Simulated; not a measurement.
**MgF+ (singlet): one geometry, many settings at distance F1–Mg2 = 1.537 Å**

What do other methods and options give for MgF+ (singlet) at this geometry, and how long do they take?

Computed with an electronic-structure code, Gaussian basis. Level: the settings change from run to run.

41 further runs of the same task are left out: 22 for a known fault of the program, 15 that didn't finish, 4 set aside as unsound or not needed. Runs told in other sessions of the task aren't counted.

### Step 1. The system

The geometry derives from a PBE0/def2-TZVP stationary point (not a proven minimum). One bond is set to the value named and the two fragments are kept rigid.

2 atoms, charge 1, spin multiplicity 1.

Atoms are counted from 1 here; the program's logs count them from 0.

Bond lengths: F1–Mg2 1.537 Å.

### Step 2. CCSDT(Q)/B on RHF/cc-pVDZ

in.yaml

```yaml
crystal:
  periodic: [false, false, false]
  atoms:
    - {symbol: F, position_ang: [0.000000, 0.000000, 0.000000]}
    - {symbol: Mg, position_ang: [0.000000, 0.000000, 1.537000]}
basis:
  gaussian: {orbitals: cc-pVDZ}
total_charge: 1
magnetization: {spin_polarized: false}
correlation: {method: ccsdt_q_b, electrons: outside_noble_gas}
scf: {omitted_lower_state_checks: [cluster_reference]}
```

Launch:

```sh
$ dft run in.yaml --threads 1 --pin off --events-out ev --progress --plain --max-ram 2393MiB
```

Output, cut to the lines that bear on the results:

```text
Functional definition: HF
  name "HF"
  cite "Fock, Z. Phys. 61, 126 (1930) doi:10.1007/BF01340294"
  parent pbe
[...]
540 factors; integrals over basis functions are off by at most 1.6e-7 eV
[...]
mean field -8130.72318811 eV, -298.7985659609 hartree, gradient 3.3e-6 eV, S^2 0.000000; 0 other end points of the search recorded, 0 dependent functions left out
6 core orbitals not correlated: weight in the atoms' cores, before any rotation towards them, 0.997 or more for the frozen orbitals, at most 0.002 for the correlated occupied ones
reference -8130.72318811 eV, -298.7985659609 hartree; 4, 4 occupied and 22, 22 virtual orbitals, 540 factors
second order -5.57839126 eV of doubles, -0.00000000 eV of singles
cycle   1  -5.45537386 eV  change    1.2e-1 eV  update   7.3e-2
[...]
cycle  15  -5.67878017 eV  change   -6.7e-7 eV  update   5.2e-7
perturbative correction -0.01056869 eV, -0.0003883923 hartree
Total energy: -8136.41253697 eV, -299.0076456753 hartree
Checks for a lower state left out: cluster_reference
```

It took 1.4 s on 1 thread of AMD EPYC 7B13, shared host.

From the report: correlation -5.6893 eV; T1 0.018; largest double amplitude 0.04.

### Step 3. HF/pcseg-2

in.yaml

```yaml
crystal:
  periodic: [false, false, false]
  atoms:
    - {symbol: F, position_ang: [0.000000, 0.000000, 0.000000]}
    - {symbol: Mg, position_ang: [0.000000, 0.000000, 1.537000]}
basis:
  gaussian: {orbitals: pcseg-2, point_charges: [{charge: 1.00, position_ang: [3.720, 0.226, 0.420]}]}
total_charge: 1
magnetization: {spin_polarized: true, initial_magnetization: 0}
hamiltonian: {xc: hf}
scf: {lower_state_search: off}
output: {orbitals: {seedname: orbitals}}
```

The command is unchanged.

Output:

```text
Functional definition: HF
  name "HF"
  cite "Fock, Z. Phys. 61, 126 (1930) doi:10.1007/BF01340294"
  parent pbe
  exchange = exact_x
  correlation = 0
these checks for a lower state are left out or cut short: stability, starts, cluster_reference, orbital_swaps, neighbouring_geometries, increment
425 factors; their error is unknown
mean field evaluation 1: about -8118.1064 eV, gradient 6.1e1 eV
mean field evaluation 2: about -8121.7673 eV, gradient 4.8e1 eV
mean field evaluation 4: about -8127.9962 eV, gradient 3.0e-1 eV
mean field evaluation 8: about -8128.2634 eV, gradient 1.6e-1 eV
mean field -8128.26360893 eV, -298.7081780932 hartree, gradient 2.6e-6 eV, S^2 0.000000; 0 other end points of the search recorded, 0 dependent functions left out
reference -8128.26360893 eV, -298.7081780932 hartree; 10, 10 occupied and 39, 39 virtual orbitals, 425 factors
Total energy: -8128.26360893 eV, -298.7081780932 hartree
Checks for a lower state left out: stability, starts, cluster_reference, orbital_swaps, neighbouring_geometries, increment
```

Wall time 0.15 s (1 thread of AMD EPYC 7B13, shared host).

From the report: ⟨S²⟩ of the determinant 0.000 (pure singlet: 0.00).

### Step 4. CCSDT(Q)/B on RHF/cc-pVDZ

in.yaml

```yaml
crystal:
  periodic: [false, false, false]
  atoms:
    - {symbol: F, position_ang: [0.000000, 0.000000, 0.000000]}
    - {symbol: Mg, position_ang: [0.000000, 0.000000, 1.537000]}
basis:
  gaussian: {orbitals: cc-pVDZ}
total_charge: 1
magnetization: {spin_polarized: false}
correlation: {method: ccsdt_q_b, electrons: valence}
accuracy: high
```

Same command.

Output, cut to the lines that bear on the results:

```text
Functional definition: HF
  name "HF"
  cite "Fock, Z. Phys. 61, 126 (1930) doi:10.1007/BF01340294"
  parent pbe
[...]
595 factors; integrals over basis functions are off by at most 2.5e-9 eV
[...]
mean field -8130.72318815 eV, -298.7985659623 hartree, gradient 1.3e-8 eV, S^2 0.000000; 0 other end points of the search recorded, 0 dependent functions left out
2 core orbitals not correlated: weight in the atoms' cores, before any rotation towards them, 1.000 or more for the frozen orbitals, at most 0.000 for the correlated occupied ones
reference -8130.72318815 eV, -298.7985659623 hartree; 8, 8 occupied and 22, 22 virtual orbitals, 595 factors
second order -5.66218666 eV of doubles, -0.00000000 eV of singles
cycle   1  -5.53662486 eV  change    1.3e-1 eV  update   7.3e-2
[...]
cycle  23  -5.76531406 eV  change  -3.8e-10 eV  update   1.9e-9
perturbative correction -0.01056930 eV, -0.0003884147 hartree
Total energy: -8136.49907151 eV, -299.0108257609 hartree
```

It took 8.5 s on 1 thread of AMD EPYC 7B13, shared host; peak memory 0.29 GiB.

From the report: correlation -5.7759 eV; T1 0.013; largest double amplitude 0.04.

### Step 5. MP2 on RHF/aug-cc-pVDZ

in.yaml

```yaml
crystal:
  periodic: [false, false, false]
  atoms:
    - {symbol: F, position_ang: [0.000000, 0.000000, 0.000000]}
    - {symbol: Mg, position_ang: [0.000000, 0.000000, 1.537000]}
basis:
  gaussian: {orbitals: aug-cc-pVDZ}
total_charge: 1
magnetization: {spin_polarized: false}
correlation: {method: mp2, electrons: all}
```

The command is unchanged.

Output:

```text
Functional definition: HF
  name "HF"
  cite "Fock, Z. Phys. 61, 126 (1930) doi:10.1007/BF01340294"
  parent pbe
  exchange = exact_x
  correlation = 0
472 factors; integrals over basis functions are off by at most 6.0e-4 eV
mean field evaluation 1: about -8121.4029 eV, gradient 8.0e1 eV
mean field evaluation 2: about -8121.4059 eV, gradient 8.0e1 eV
mean field evaluation 4: about -8131.1760 eV, gradient 3.2e0 eV
mean field evaluation 8: about -8131.1954 eV, gradient 1.1e-1 eV
mean field -8131.19548561 eV, -298.8159225739 hartree, gradient 2.1e-6 eV, S^2 0.000000; 0 other end points of the search recorded, 0 dependent functions left out
reference -8131.19548561 eV, -298.8159225739 hartree; 10, 10 occupied and 40, 40 virtual orbitals, 472 factors
second order -6.28868034 eV of doubles, -0.00000000 eV of singles
Total energy: -8137.48416595 eV, -299.0470273139 hartree
```

Wall time 0.3 s (1 thread of AMD EPYC 7B13, shared host).

### Step 6. BCCD/cc-pVDZ

in.yaml

```yaml
crystal:
  periodic: [false, false, false]
  atoms:
    - {symbol: F, position_ang: [0.000000, 0.000000, 0.000000]}
    - {symbol: Mg, position_ang: [0.000000, 0.000000, 1.537000]}
basis:
  gaussian: {orbitals: cc-pVDZ}
total_charge: 1
magnetization: {spin_polarized: false}
hamiltonian: {xc: {name: r2SCAN}}
correlation: {method: bccd, electrons: outside_noble_gas}
accuracy: high
output: {forces: true}
```

Same command.

Output, cut to the lines that bear on the results:

```text
Functional definition: r2SCAN
  name "r2SCAN"
  cite "Furness, Kaplan, Ning, Perdew & Sun, J. Phys. Chem. Lett. 11, 8208 (2020) doi:10.1021/acs.jpclett.0c02405"
  cite "Furness, Kaplan, Ning, Perdew & Sun, J. Phys. Chem. Lett. 11, 9248 (2020) doi:10.1021/acs.jpclett.0c03077"
  parent r2scan
[...]
595 factors; integrals over basis functions are off by at most 2.5e-9 eV
[...]
mean field -8151.89576340 eV, -299.5766437517 hartree, gradient 1.1e-8 eV, S^2 0.000000; 0 other end points of the search recorded, 0 dependent functions left out
6 core orbitals not correlated: weight in the atoms' cores, before any rotation towards them, 0.997 or more for the frozen orbitals, at most 0.002 for the correlated occupied ones
reference -8130.51544045 eV, -298.7909313752 hartree; 4, 4 occupied and 22, 22 virtual orbitals, 595 factors
second order -5.84213860 eV of doubles, -0.13992454 eV of singles
cycle   1  -5.55387040 eV  change    4.2e-1 eV  update   8.9e-2
[...]
cycle  21  -5.75643669 eV  change  -2.5e-10 eV  update  2.3e-10
[...]
Total energy: -8136.27187714 eV, -299.0024765216 hartree
Atom 0 at     0.000000     0.000000     0.000000 Å, force    -0.000000     0.000000    -7.928202 eV/Å
Atom 1 at     0.000000     0.000000     1.537000 Å, force     0.000000    -0.000000     7.928202 eV/Å
Dipole moment:    -0.000000     0.000000     1.831000 e Å
```

Run time: 5.5 s. Hardware: 1 thread of AMD EPYC 7B13, shared host.

From the report: correlation -5.7564 eV; largest double amplitude 0.04.

### Step 7. All runs side by side

Where basis and cores are those of an earlier RCCSDTQ/cc-pVDZ run (-8136.4133 eV), and the records show the same count of frozen orbitals and kind of state, the miss against it is given; a blank cell means that this couldn't be shown.

```tsv
level	correlated	functions	energy (eV)	from RCCSDTQ (meV)	time
CCSDT(Q)/B on RHF/cc-pVDZ	outside noble gas	32	-8136.4125	0.8	1.4 s
HF/pcseg-2 (beside a point charge)		49	-8128.2636		0.15 s
CCSDT(Q)/B on RHF/cc-pVDZ	valence	32	-8136.4991		8.5 s
MP2 on RHF/aug-cc-pVDZ	all	50	-8137.4842		0.3 s
BCCD/cc-pVDZ (on r2SCAN orbitals)	outside noble gas	32	-8136.2719	141.4	5.5 s
```

### Step 8. Outcome

| quantity | value |
| --- | --- |
| runs | 5 |
| quickest | HF/pcseg-2 (beside a point charge), 0.15 s |
| slowest | CCSDT(Q)/B on RHF/cc-pVDZ, 8.5 s |

In words: Total energies in different bases, with other cores or another treatment of relativity can't be set against each other. CCSDT(Q)/B on RHF/cc-pVDZ took 57 times as long as HF/pcseg-2 (beside a point charge); the jobs differ in more than the method. Among the correlated runs with a miss given, it spans +1 to +141 meV. Cores frozen from Kohn-Sham orbitals shift the total energy.
